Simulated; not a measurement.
# N2H (doublet): one geometry, many settings at angle N2–N1–H3 = 72.1°

Aim: run N2H (doublet) at one geometry under a spread of methods and options, and see what each costs and gives.

The runs use an electronic-structure code, Gaussian basis; the settings change from run to run.

15 further runs of the same task are left out: 1 for a known fault of the program, 12 that didn't finish, 2 set aside as unsound or not needed.

### Step 1. The system

The geometry derives from a PBE0/def2-TZVP stationary point (not a proven minimum). One angle is set to the value named; bond lengths are kept.

3 atoms, charge 0, spin multiplicity 2.

Atoms are counted from 1 here; the program's logs count them from 0.

Bond lengths: N1–N2 1.165 Å, N1–H3 1.057 Å, N2–H3 1.310 Å. Angles: N2–N1–H3 72.1°, N1–N2–H3 50.1°, N1–H3–N2 57.8°.

Coordinates:

```xyz
3

N     0.00000   -0.34131    0.46206
N     0.00000    0.29246   -0.51508
H     0.00000    0.67889    0.73671
```

### Step 2. HF/cc-pVDZ

Input file in.yaml:

```yaml
crystal:
  periodic: [false, false, false]
  atoms:
    - {symbol: N, position_ang: [0.000000, -0.341313, 0.462062]}
    - {symbol: N, position_ang: [0.000000, 0.292460, -0.515077]}
    - {symbol: H, position_ang: [0.000000, 0.678886, 0.736711]}
basis:
  gaussian: {orbitals: cc-pVDZ}
magnetization: {spin_polarized: false, initial_magnetization: 1}
hamiltonian: {xc: hf}
output: {orbitals: {seedname: orbitals}}
```

Launch:

```bash
> dft run in.yaml --threads 1 --pin off --events-out ev --progress --plain --max-ram 2393MiB
```

Log:

```text
Functional definition: HF
  name "HF"
  cite "Fock, Z. Phys. 61, 126 (1930) doi:10.1007/BF01340294"
  parent pbe
  exchange = exact_x
  correlation = 0
318 factors; integrals over basis functions are off by at most 1.5e-3 eV
mean field evaluation 1: about -2975.4598 eV, gradient 1.3e1 eV
mean field evaluation 2: about -2975.4644 eV, gradient 1.3e1 eV
mean field evaluation 4: about -2976.0598 eV, gradient 1.9e0 eV
mean field evaluation 8: about -2976.0843 eV, gradient 2.4e-3 eV
mean field evaluation 16: about -2975.5534 eV, gradient 3.8e0 eV
mean field evaluation 32: about -2974.9001 eV, gradient 6.8e-2 eV
mean field -2976.08428359 eV, -109.3690801596 hartree, gradient 1.8e-5 eV, S^2 0.750000; 0 other end points of the search recorded, 0 dependent functions left out
reference -2976.08428359 eV, -109.3690801596 hartree; 8, 7 occupied and 25, 26 virtual orbitals, 318 factors
Total energy: -2976.08428359 eV, -109.3690801596 hartree
```

Wall time 0.15 s (1 thread of Arm Neoverse V1, shared host).

### Step 3. BCCD on UHF/cc-pVDZ

Changes to in.yaml since step 2:

```diff
@@ -8,4 +8,3 @@
   gaussian: {orbitals: cc-pVDZ}
-magnetization: {spin_polarized: false, initial_magnetization: 1}
-hamiltonian: {xc: hf}
-output: {orbitals: {seedname: orbitals}}
+magnetization: {spin_polarized: true, initial_magnetization: 1}
+correlation: {method: bccd, electrons: valence}
```

The command is unchanged.

Log:

```text
Functional definition: HF
  name "HF"
  cite "Fock, Z. Phys. 61, 126 (1930) doi:10.1007/BF01340294"
  parent pbe
  exchange = exact_x
  correlation = 0
318 factors; integrals over basis functions are off by at most 1.5e-3 eV
mean field evaluation 1: about -2975.4904 eV, gradient 1.1e1 eV
mean field evaluation 2: about -2975.4951 eV, gradient 1.1e1 eV
mean field evaluation 4: about -2976.2171 eV, gradient 1.5e0 eV
mean field evaluation 8: about -2976.2578 eV, gradient 2.9e-1 eV
mean field evaluation 16: about -2976.2722 eV, gradient 2.9e-6 eV
mean field evaluation 32: about -2976.2722 eV, gradient 1.1e-3 eV
mean field evaluation 64: about -2975.0792 eV, gradient 3.9e-2 eV
mean field -2976.27223121 eV, -109.3759871070 hartree, gradient 2.9e-6 eV, S^2 0.804037; 6 other end points of the search recorded, 0 dependent functions left out
determinant -2976.27223121 eV, -109.3759871070 hartree, with singles and doubles -2984.82118243 eV, -109.6901552699 hartree
determinant -2975.07931393 eV, -109.3321482057 hartree, with singles and doubles -2983.38928047 eV, -109.6375338435 hartree
2 core orbitals not correlated: weight in the atoms' cores, before any rotation towards them, 1.000 or more for the frozen orbitals, at most 0.000 for the correlated occupied ones
reference -2976.27223121 eV, -109.3759871070 hartree; 6, 5 occupied and 25, 26 virtual orbitals, 318 factors
second order -8.05219274 eV of doubles, -0.00000000 eV of singles
cycle   1  -8.52106479 eV  change    2.8e-2 eV  update   9.6e-3
cycle   2  -8.53176509 eV  change   -1.1e-2 eV  update   4.8e-3
cycle   3  -8.52888988 eV  change    2.9e-3 eV  update   3.5e-3
cycle   4  -8.52543682 eV  change    3.5e-3 eV  update   1.7e-3
cycle   5  -8.52673323 eV  change   -1.3e-3 eV  update   5.0e-4
cycle   6  -8.52677492 eV  change   -4.2e-5 eV  update   1.8e-4
cycle   7  -8.52690695 eV  change   -1.3e-4 eV  update   9.4e-5
cycle   8  -8.52690885 eV  change   -1.9e-6 eV  update   4.7e-5
cycle   9  -8.52690576 eV  change    3.1e-6 eV  update   1.8e-5
cycle  10  -8.52689971 eV  change    6.0e-6 eV  update   6.5e-6
Total energy: -2984.79913092 eV, -109.6893448916 hartree
```

It took 1.2 s on 1 thread of Arm Neoverse V1, shared host.

From the report: ⟨S²⟩ of the determinant 0.804 (pure doublet: 0.75); correlation -8.5269 eV; largest double amplitude 0.12.

### Step 4. HF/6-31++G**

Input file in.yaml:

```yaml
crystal:
  periodic: [false, false, false]
  atoms:
    - {symbol: N, position_ang: [0.000000, -0.341313, 0.462062]}
    - {symbol: N, position_ang: [0.000000, 0.292460, -0.515077]}
    - {symbol: H, position_ang: [0.000000, 0.678886, 0.736711]}
basis:
  gaussian: {orbitals: "6-31++G**"}
magnetization: {spin_polarized: false, initial_magnetization: 1}
hamiltonian: {xc: hf}
output: {orbitals: {seedname: orbitals}}
```

The command is unchanged.

Log:

```text
Functional definition: HF
  name "HF"
  cite "Fock, Z. Phys. 61, 126 (1930) doi:10.1007/BF01340294"
  parent pbe
  exchange = exact_x
  correlation = 0
409 factors; integrals over basis functions are off by at most 1.2e-3 eV
mean field evaluation 1: about -2975.1863 eV, gradient 1.4e1 eV
mean field evaluation 2: about -2975.1867 eV, gradient 1.4e1 eV
mean field evaluation 4: about -2975.8646 eV, gradient 1.6e0 eV
mean field evaluation 8: about -2975.8887 eV, gradient 2.7e-3 eV
mean field evaluation 16: about -2975.3640 eV, gradient 3.8e0 eV
mean field evaluation 32: about -2974.7144 eV, gradient 5.0e-2 eV
mean field -2975.88866645 eV, -109.3618913622 hartree, gradient 9.1e-6 eV, S^2 0.750000; 0 other end points of the search recorded, 0 dependent functions left out
reference -2975.88866645 eV, -109.3618913622 hartree; 8, 7 occupied and 36, 37 virtual orbitals, 409 factors
Total energy: -2975.88866645 eV, -109.3618913622 hartree
```

Run time: 0.24 s. Hardware: 1 thread of Arm Neoverse V1, shared host.

### Step 5. CCSD(T) on UHF/cc-pVDZ

Input file in.yaml:

```yaml
crystal:
  periodic: [false, false, false]
  atoms:
    - {symbol: N, position_ang: [0.000000, -0.341313, 0.462062]}
    - {symbol: N, position_ang: [0.000000, 0.292460, -0.515077]}
    - {symbol: H, position_ang: [0.000000, 0.678886, 0.736711]}
basis:
  gaussian: {orbitals: cc-pVDZ}
magnetization: {spin_polarized: true, initial_magnetization: 1}
correlation: {method: ccsd_t, electrons: outside_noble_gas, diis_vectors: 1}
```

Launched as before.

Log:

```text
Functional definition: HF
  name "HF"
  cite "Fock, Z. Phys. 61, 126 (1930) doi:10.1007/BF01340294"
  parent pbe
  exchange = exact_x
  correlation = 0
318 factors; integrals over basis functions are off by at most 1.5e-3 eV
mean field evaluation 1: about -2975.4904 eV, gradient 1.1e1 eV
mean field evaluation 2: about -2975.4951 eV, gradient 1.1e1 eV
mean field evaluation 4: about -2976.2171 eV, gradient 1.5e0 eV
mean field evaluation 8: about -2976.2578 eV, gradient 2.9e-1 eV
mean field evaluation 16: about -2976.2722 eV, gradient 2.9e-6 eV
mean field evaluation 32: about -2976.2722 eV, gradient 1.1e-3 eV
mean field evaluation 64: about -2975.0792 eV, gradient 3.9e-2 eV
mean field -2976.27223121 eV, -109.3759871070 hartree, gradient 2.9e-6 eV, S^2 0.804037; 6 other end points of the search recorded, 0 dependent functions left out
determinant -2976.27223121 eV, -109.3759871070 hartree, with singles and doubles -2984.82118243 eV, -109.6901552699 hartree
determinant -2975.07931393 eV, -109.3321482057 hartree, with singles and doubles -2983.38928047 eV, -109.6375338435 hartree
2 core orbitals not correlated: weight in the atoms' cores, before any rotation towards them, 1.000 or more for the frozen orbitals, at most 0.000 for the correlated occupied ones
reference -2976.27223121 eV, -109.3759871070 hartree; 6, 5 occupied and 25, 26 virtual orbitals, 318 factors
second order -8.05219274 eV of doubles, -0.00000000 eV of singles
cycle   1  -8.54907122 eV  change   -1.2e-4 eV  update   1.0e-3
cycle   2  -8.54942327 eV  change   -3.5e-4 eV  update   6.4e-4
cycle   3  -8.54911604 eV  change    3.1e-4 eV  update   2.9e-4
cycle   4  -8.54923265 eV  change   -1.2e-4 eV  update   1.3e-4
cycle   5  -8.54935072 eV  change   -1.2e-4 eV  update   7.4e-5
cycle   6  -8.54943316 eV  change   -8.2e-5 eV  update   4.2e-5
cycle   7  -8.54947339 eV  change   -4.0e-5 eV  update   2.2e-5
cycle   8  -8.54947890 eV  change   -5.5e-6 eV  update   1.2e-5
cycle   9  -8.54948694 eV  change   -8.0e-6 eV  update   7.7e-6
perturbative correction -0.29662086 eV, -0.0109006154 hartree
Total energy: -2985.11833900 eV, -109.7010755722 hartree
```

Wall time 1.1 s (1 thread of Arm Neoverse V1, shared host).

From the report: ⟨S²⟩ of the determinant 0.804 (pure doublet: 0.75); correlation -8.8461 eV; T1 0.026; largest double amplitude 0.12.

### Step 6. CASSCF(3,4)/cc-pVDZ

Changes to in.yaml since step 5:

```diff
@@ -8,3 +8,3 @@
   gaussian: {orbitals: cc-pVDZ}
-magnetization: {spin_polarized: true, initial_magnetization: 1}
-correlation: {method: ccsd_t, electrons: outside_noble_gas, diis_vectors: 1}
+magnetization: {spin_polarized: false, initial_magnetization: 1}
+correlation: {active_space: {window: {electrons: 3, orbitals: 4}}}
```

The command is unchanged.

Log:

```text
Functional definition: HF
  name "HF"
  cite "Fock, Z. Phys. 61, 126 (1930) doi:10.1007/BF01340294"
  parent pbe
  exchange = exact_x
  correlation = 0
318 factors; integrals over basis functions are off by at most 1.5e-3 eV
mean field evaluation 1: about -2975.4598 eV, gradient 1.3e1 eV
mean field evaluation 2: about -2975.4644 eV, gradient 1.3e1 eV
mean field evaluation 4: about -2976.0598 eV, gradient 1.9e0 eV
mean field evaluation 8: about -2976.0843 eV, gradient 2.4e-3 eV
mean field evaluation 16: about -2974.9000 eV, gradient 4.7e-6 eV
mean field evaluation 32: about -2974.9011 eV, gradient 5.6e-3 eV
mean field -2976.08428359 eV, -109.3690801596 hartree, gradient 3.5e-6 eV, S^2 0.750000; 5 other end points of the search recorded, 0 dependent functions left out
reference -2976.08428359 eV, -109.3690801596 hartree; 8, 7 occupied and 25, 26 virtual orbitals, 318 factors
state -2977.19323931 eV, -109.4098335307 hartree
Total energy: -2977.19323931 eV, -109.4098335307 hartree
```

Run time: 0.57 s. Hardware: 1 thread of Arm Neoverse V1, shared host.

From the report: 24 determinants; active occupations 1.93, 1.00, 0.07, 0.00.

### Step 7. MP2 on ROHF/cc-pVDZ

Changes to in.yaml since step 6:

```diff
@@ -9,2 +9,2 @@
 magnetization: {spin_polarized: false, initial_magnetization: 1}
-correlation: {active_space: {window: {electrons: 3, orbitals: 4}}}
+correlation: {method: mp2, electrons: outside_noble_gas}
```

The command is unchanged.

Log:

```text
Functional definition: HF
  name "HF"
  cite "Fock, Z. Phys. 61, 126 (1930) doi:10.1007/BF01340294"
  parent pbe
  exchange = exact_x
  correlation = 0
318 factors; integrals over basis functions are off by at most 1.5e-3 eV
mean field evaluation 1: about -2975.4598 eV, gradient 1.3e1 eV
mean field evaluation 2: about -2975.4644 eV, gradient 1.3e1 eV
mean field evaluation 4: about -2976.0598 eV, gradient 1.9e0 eV
mean field evaluation 8: about -2976.0843 eV, gradient 2.4e-3 eV
mean field evaluation 16: about -2974.9000 eV, gradient 4.7e-6 eV
mean field evaluation 32: about -2974.9011 eV, gradient 5.6e-3 eV
mean field -2976.08428359 eV, -109.3690801596 hartree, gradient 3.5e-6 eV, S^2 0.750000; 5 other end points of the search recorded, 0 dependent functions left out
mean field evaluation 64: about -2976.2616 eV, gradient 4.6e-1 eV
2 core orbitals not correlated: weight in the atoms' cores, before any rotation towards them, 1.000 or more for the frozen orbitals, at most 0.000 for the correlated occupied ones
reference -2976.08428359 eV, -109.3690801596 hartree; 6, 5 occupied and 25, 26 virtual orbitals, 318 factors
second order -8.29512979 eV of doubles, -0.10245964 eV of singles
Total energy: -2984.48187302 eV, -109.6776858791 hartree
```

Run time: 0.33 s. Hardware: 1 thread of Arm Neoverse V1, shared host.

### Step 8. BCCD on ROHF/cc-pVDZ

Changes to in.yaml since step 7:

```diff
@@ -7,4 +7,5 @@
 basis:
-  gaussian: {orbitals: cc-pVDZ}
+  gaussian: {orbitals: cc-pVDZ, point_charges: [{charge: 0.50, position_ang: [4.356, -0.165, 0.445]}]}
 magnetization: {spin_polarized: false, initial_magnetization: 1}
-correlation: {method: mp2, electrons: outside_noble_gas}
+hamiltonian: {pseudopotentials: {relativity: none}}
+correlation: {method: bccd, electrons: outside_noble_gas}
```

Same command.

Log:

```text
Functional definition: HF
  name "HF"
  cite "Fock, Z. Phys. 61, 126 (1930) doi:10.1007/BF01340294"
  parent pbe
  exchange = exact_x
  correlation = 0
318 factors; integrals over basis functions are off by at most 1.5e-3 eV
mean field evaluation 1: about -2975.4510 eV, gradient 1.3e1 eV
mean field evaluation 2: about -2975.4557 eV, gradient 1.3e1 eV
mean field evaluation 4: about -2976.0515 eV, gradient 1.8e0 eV
mean field evaluation 8: about -2976.0745 eV, gradient 2.4e-3 eV
mean field evaluation 16: about -2976.0682 eV, gradient 2.6e-1 eV
mean field evaluation 32: about -2975.7000 eV, gradient 8.0e0 eV
mean field evaluation 64: about -2974.9165 eV, gradient 6.6e-2 eV
mean field -2976.07452180 eV, -109.3687214204 hartree, gradient 5.9e-6 eV, S^2 0.750000; 5 other end points of the search recorded, 0 dependent functions left out
determinant -2976.07452180 eV, -109.3687214204 hartree, with singles and doubles -2984.79918651 eV, -109.6893469347 hartree
determinant -2974.92045216 eV, -109.3263101433 hartree, with singles and doubles -2983.39960121 eV, -109.6379131237 hartree
2 core orbitals not correlated: weight in the atoms' cores, before any rotation towards them, 1.000 or more for the frozen orbitals, at most 0.000 for the correlated occupied ones
reference -2976.07452180 eV, -109.3687214204 hartree; 6, 5 occupied and 25, 26 virtual orbitals, 318 factors
second order -8.29004772 eV of doubles, -0.10255488 eV of singles
cycle   1  -8.70739390 eV  change    1.7e-2 eV  update   5.9e-3
cycle   2  -8.71066221 eV  change   -3.3e-3 eV  update   2.4e-3
cycle   3  -8.71112922 eV  change   -4.7e-4 eV  update   1.2e-3
cycle   4  -8.70976036 eV  change    1.4e-3 eV  update   6.1e-4
cycle   5  -8.71019731 eV  change   -4.4e-4 eV  update   2.4e-4
cycle   6  -8.71009368 eV  change    1.0e-4 eV  update   9.6e-5
cycle   7  -8.71012288 eV  change   -2.9e-5 eV  update   4.3e-5
cycle   8  -8.71011324 eV  change    9.6e-6 eV  update   2.1e-5
cycle   9  -8.71011267 eV  change    5.7e-7 eV  update   1.3e-5
Total energy: -2984.78463447 eV, -109.6888121569 hartree
```

Wall time 1 s (1 thread of Arm Neoverse V1, shared host).

From the report: correlation -8.7101 eV; largest double amplitude 0.11.

### Step 9. HF/STO-3G

Input file in.yaml:

```yaml
crystal:
  periodic: [false, false, false]
  atoms:
    - {symbol: N, position_ang: [0.000000, -0.341313, 0.462062]}
    - {symbol: N, position_ang: [0.000000, 0.292460, -0.515077]}
    - {symbol: H, position_ang: [0.000000, 0.678886, 0.736711]}
basis:
  gaussian: {orbitals: STO-3G, point_charges: [{charge: 0.50, position_ang: [2.787, -0.368, -0.431]}]}
magnetization: {spin_polarized: true, initial_magnetization: 1}
hamiltonian: {xc: hf}
output: {forces: true, orbitals: {seedname: orbitals}}
```

The command is unchanged.

Log:

```text
Functional definition: HF
  name "HF"
  cite "Fock, Z. Phys. 61, 126 (1930) doi:10.1007/BF01340294"
  parent pbe
  exchange = exact_x
  correlation = 0
148 factors; integrals over basis functions are off by at most 9.9e-6 eV
mean field evaluation 1: about -2935.3617 eV, gradient 7.5e0 eV
mean field evaluation 2: about -2935.4219 eV, gradient 7.6e0 eV
mean field evaluation 4: about -2935.9257 eV, gradient 1.5e0 eV
mean field evaluation 8: about -2936.0139 eV, gradient 4.3e-1 eV
mean field evaluation 16: about -2936.0421 eV, gradient 1.3e-5 eV
mean field -2936.04210466 eV, -107.8975572253 hartree, gradient 1.3e-5 eV, S^2 0.886381; 0 other end points of the search recorded, 0 dependent functions left out
the calculation of the forces begins
reference -2936.04210466 eV, -107.8975572253 hartree; 8, 7 occupied and 3, 4 virtual orbitals, 148 factors
Total energy: -2936.04210466 eV, -107.8975572253 hartree
Atom 0 at     0.000000    -0.341313     0.462062 Å, force     0.119587    -4.693832    10.513505 eV/Å
Atom 1 at     0.000000     0.292460    -0.515077 Å, force     0.061131     4.136559   -17.744305 eV/Å
Atom 2 at     0.000000     0.678886     0.736711 Å, force    -0.199792     0.616689     7.278035 eV/Å
Dipole moment:    -0.024526     0.241158     0.178908 e Å
```

It took 0.09 s on 1 thread of Arm Neoverse V1, shared host.

From the report: ⟨S²⟩ of the determinant 0.886 (pure doublet: 0.75).

### Step 10. BCCD/cc-pVDZ

Input file in.yaml:

```yaml
crystal:
  periodic: [false, false, false]
  atoms:
    - {symbol: N, position_ang: [0.000000, -0.341313, 0.462062]}
    - {symbol: N, position_ang: [0.000000, 0.292460, -0.515077]}
    - {symbol: H, position_ang: [0.000000, 0.678886, 0.736711]}
basis:
  gaussian: {orbitals: cc-pVDZ}
magnetization: {spin_polarized: true, initial_magnetization: 1}
hamiltonian: {xc: {name: PBE}}
correlation: {method: bccd, electrons: outside_noble_gas}
scf: {lower_state_search: off}
```

Launched as before.

Log:

```text
Functional definition: PBE
  name "PBE"
  cite "Perdew, Burke & Ernzerhof, Phys. Rev. Lett. 77, 3865 (1996) doi:10.1103/PhysRevLett.77.3865"
  parent pbe
  parameter kappa = 0.804
  parameter beta = 0.06672455060314922
  exchange = pbe_x(kappa = kappa, mu = beta*pi^2/3)
  correlation = pbe_c(beta = beta)
these checks for a lower state are left out or cut short: stability, starts, cluster_reference, orbital_swaps, neighbouring_geometries, increment
318 factors; integrals over basis functions are off by at most 1.5e-3 eV
mean field evaluation 1: about -2987.3860 eV, gradient 2.0e1 eV
mean field evaluation 2: about -2987.3799 eV, gradient 2.0e1 eV
mean field evaluation 4: about -2989.1400 eV, gradient 7.1e0 eV
mean field evaluation 8: about -2989.3364 eV, gradient 5.1e-2 eV
mean field evaluation 16: about -2989.3364 eV, gradient 3.0e-6 eV
mean field -2989.33642113 eV, -109.8560872316 hartree, gradient 3.0e-6 eV, S^2 0.752240; 0 other end points of the search recorded, 0 dependent functions left out
2 core orbitals not correlated: weight in the atoms' cores, before any rotation towards them, 1.000 or more for the frozen orbitals, at most 0.000 for the correlated occupied ones
reference -2975.83894009 eV, -109.3600639523 hartree; 6, 5 occupied and 25, 26 virtual orbitals, 318 factors
second order -8.66715611 eV of doubles, -0.28498832 eV of singles
cycle   1  -8.60119251 eV  change    3.4e-1 eV  update   7.3e-2
cycle   2  -8.85039627 eV  change   -2.5e-1 eV  update   2.4e-2
cycle   3  -8.91244312 eV  change   -6.2e-2 eV  update   9.6e-3
cycle   4  -8.92161697 eV  change   -9.2e-3 eV  update   4.4e-3
cycle   5  -8.92149869 eV  change    1.2e-4 eV  update   1.8e-3
cycle   6  -8.92170933 eV  change   -2.1e-4 eV  update   7.5e-4
cycle   7  -8.92174486 eV  change   -3.6e-5 eV  update   3.3e-4
cycle   8  -8.92188171 eV  change   -1.4e-4 eV  update   1.1e-4
cycle   9  -8.92185759 eV  change    2.4e-5 eV  update   3.9e-5
cycle  10  -8.92185548 eV  change    2.1e-6 eV  update   1.9e-5
cycle  11  -8.92187006 eV  change   -1.5e-5 eV  update   9.6e-6
cycle  12  -8.92186419 eV  change    5.9e-6 eV  update   4.0e-6
Total energy: -2984.76080429 eV, -109.6879364140 hartree
Checks for a lower state left out: stability, starts, cluster_reference, orbital_swaps, neighbouring_geometries, increment
```

It took 0.94 s on 1 thread of Arm Neoverse V1, shared host.

From the report: ⟨S²⟩ of the determinant 0.752 (pure doublet: 0.75); correlation -8.9219 eV; largest double amplitude 0.12.

### Step 11. The runs in one table

Where basis and cores are those of an earlier UCCSDT(Q)/cc-pVDZ run (-2985.1640 eV), and the state is the same kind, the miss against it is given.

| level | correlated | functions | energy (eV) | from UCCSDT(Q) (meV) | time |
| --- | --- | --- | --- | --- | --- |
| HF/cc-pVDZ |  | 33 | -2976.0843 | 9079.7 | 0.15 s |
| BCCD on UHF/cc-pVDZ | valence | 33 | -2984.7991 | 364.8 | 1.2 s |
| HF/6-31++G** |  | 44 | -2975.8887 |  | 0.24 s |
| CCSD(T) on UHF/cc-pVDZ | outside noble gas | 33 | -2985.1183 | 45.6 | 1.1 s |
| CASSCF(3,4)/cc-pVDZ |  | 33 | -2977.1932 | 7970.7 | 0.57 s |
| MP2 on ROHF/cc-pVDZ | outside noble gas | 33 | -2984.4819 | 682.1 | 0.33 s |
| BCCD on ROHF/cc-pVDZ (beside a point charge) | outside noble gas | 33 | -2984.7846 |  | 1 s |
| HF/STO-3G (beside a point charge) |  | 11 | -2936.0421 |  | 0.09 s |
| BCCD/cc-pVDZ (on PBE orbitals) | outside noble gas | 33 | -2984.7608 | 403.2 | 0.94 s |

### Step 12. Summary of results

| quantity | value |
| --- | --- |
| runs | 9 |
| quickest | HF/STO-3G (beside a point charge), 0.09 s |
| slowest | BCCD on UHF/cc-pVDZ, 1.2 s |

What this shows: Total energies in different bases, with other cores or another treatment of relativity can't be set against each other. BCCD on UHF/cc-pVDZ took 13 times as long as HF/STO-3G (beside a point charge); the jobs differ in more than the method. Among the correlated runs with a miss given, it spans +46 to +682 meV. Hartree-Fock, CASSCF and CASCI lack dynamic correlation by design. Cores frozen from Kohn-Sham orbitals shift the total energy.
